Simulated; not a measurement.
Problem. BeSe (zinc blende, F-43m) is relaxed with DFT-LDA with PAW potentials. What lattice parameters of the conventional cell result?

Solution. a = 5.081 Å.

Problem. Is it a metal or does it have a gap at this level?

Solution. A gap of 2.40 eV, indirect.

Measured, for comparison: gap (eV) 4.00 [temperature not stated; as given in arXiv:1807.05623] against 2.40 (no spin–orbit coupling); a (Å) 5.139 [temperature not stated; as given in Fabio Bernardini, Maria Peressi, Vincenzo Fiorentini, Physical review. B, Condensed matter (2000), arXiv:cond-mat/0007180] against 5.081. The calculation is for a static lattice.

Symmetry was held in the LDA relaxation; phonons on a q-mesh show no instability. Spin–orbit coupling is left out wherever it is not named.

Potentials: the later of the program's two PAW sets.
